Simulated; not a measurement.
According to DFT-r²SCAN with PAW potentials, GePt in the orthorhombic phase (Pnma; Ge on 4c, Pt on 4c) relaxes to a = 5.775 Å, b = 3.720 Å, c = 6.110 Å. Its formation energy from the elements is -0.47 eV/atom, with no fitted shifts.

Electronic character: metallic (no gap).

Measured, for comparison: ΔH_f (eV/atom) -0.47 [room temperature; 298 K; as given in Amanda Wang, Ryan Kingsbury, Matthew McDermott et al., Scientific Reports (2021), doi:10.1038/s41598-021-94550-5] against -0.47. The calculation is for a static lattice.

The r²SCAN relaxation kept the symmetry of its start. No spin polarisation was allowed. The references are the lowest solids computed at this level, not always the standard phases. Spin–orbit coupling is left out wherever it is not named.

Potentials: the later of the program's two PAW sets.
